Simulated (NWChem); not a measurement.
# HF/def2-TZVP run of SF2 (SMILES FSF)

What is the vertical singlet–triplet gap of SF2 at HF/def2-TZVP? 

The calculation is run with NWChem 7.3.0.

3 further runs of the same task are left out: 3 set aside as unsound or not needed.

**Experimental background.**

NIST CCCBDB quotes, for the gas: dipole moment 1.05 D.

The results are compared with them further down.

**1. The molecule**

SF2 has 3 atoms, charge 0, and is taken as a singlet. SMILES: `FSF`. The shape is that of a PBE0-D4/def2-TZVP optimisation.

Bond lengths: F1–S2 1.590 Å, S2–F3 1.590 Å. Angles: F1–S2–F3 98.6°.

**2. Energy and forces at HF/def2-TZVP**

The input, f2s.nw:

```
echo
start f2s
title "F2S gradient"
memory 2200 mb

geometry units angstrom noautosym nocenter noautoz
  F      0.440140     1.116450     0.365400
  S     -0.601990     0.126530    -0.315250
  F      0.161840    -1.242970    -0.050150
end

basis spherical bse
  * library def2-TZVP
end

scf
  thresh 1e-08
  maxiter 80
  print medium
end

task scf gradient
```

On the command line:

```
$ nwchem f2s.nw > f2s.out
```

What it wrote, cut to the lines that bear on the results:

```text
[...]
  functions       =    99
[...]
  wavefunction    = RHF
[...]
         Total SCF energy =   -596.449619784298
      One-electron energy =  -1053.708411161734
      Two-electron energy =    343.657642101285
 Nuclear repulsion energy =    113.601149276152
        Time for solution =     13.3s
[...]
                         RHF ENERGY GRADIENTS
    atom               coordinates                        gradient
                 x          y          z           x          y          z
   1 F       0.831744   2.109785   0.690506    0.014363   0.017559   0.009818
   2 S      -1.137596   0.239107  -0.595736   -0.023988   0.005040  -0.012562
   3 F       0.305833  -2.348873  -0.094770    0.009625  -0.022599   0.002744
[...]
```

Wall time 18 s (1 thread of Intel Xeon Platinum 8488C (Sapphire Rapids), shared host); peak memory 0.12 GiB.

**3. The triplet: a single-point energy at UHF/def2-TZVP**

The input, f2s.nw:

```
start f2s
memory stack 880 mb heap 220 mb global 1100 mb

geometry noautosym nocenter noautoz
  F      0.440140     1.116450     0.365400
  S     -0.601990     0.126530    -0.315250
  F      0.161840    -1.242970    -0.050150
end

basis spherical bse
  * library def2-TZVP
end

scf
  nopen 2
  uhf
  thresh 1e-08
  maxiter 80
  print medium
end

task scf energy
```

On the command line:

```
$ nwchem f2s.nw > f2s.out
```

What it wrote, cut to the lines that bear on the results:

```text
[...]
  functions       =    99
[...]
  wavefunction    = UHF
[...]
         Total SCF energy =   -596.358148237322
      One electron energy =  -1053.404072706221
      Two electron energy =    343.444775192747
 Nuclear repulsion energy =    113.601149276152
                       Sz =      1.0000
                 Sz(Sz+1) =      2.0000
                      S^2 =      2.0308
[...]
```

Wall time 26 s (1 thread of Intel Xeon Platinum 8488C (Sapphire Rapids), shared host); peak memory 0.11 GiB.

**4. Results**

At HF/def2-TZVP:

| quantity | value |
| --- | --- |
| singlet: total energy | -596.44962 Eh |
| singlet: dipole moment | 1.42 D |
| singlet: HOMO energy | -10.78 eV |
| singlet: LUMO energy | 2.48 eV |
| singlet: HOMO–LUMO gap | 13.26 eV |
| singlet: largest force on an atom | 1.416 eV/Å |
| triplet: total energy | -596.35815 Eh |
| triplet: dipole moment | 1.03 D |
| triplet: HOMO energy (highest over α and β) | -8.18 eV |
| triplet: LUMO energy (lowest over α and β) | 0.24 eV |
| triplet: ⟨S²⟩ | 2.031 |
| vertical energy of the triplet above the singlet | 2.489 eV |

In words: At this shape the triplet lies 2.49 eV (57 kcal/mol) above the singlet. The largest force (singlet) is 1.42 eV/Å: the shape isn't a stationary point for this species at this level. Mulliken charges (singlet) run from -0.28 on F1 to +0.56 on S2. At HF/def2-TZVP: The measured dipole moment is 1.05 D (NIST CCCBDB); the computed value is 0.37 D (36 %) too high.
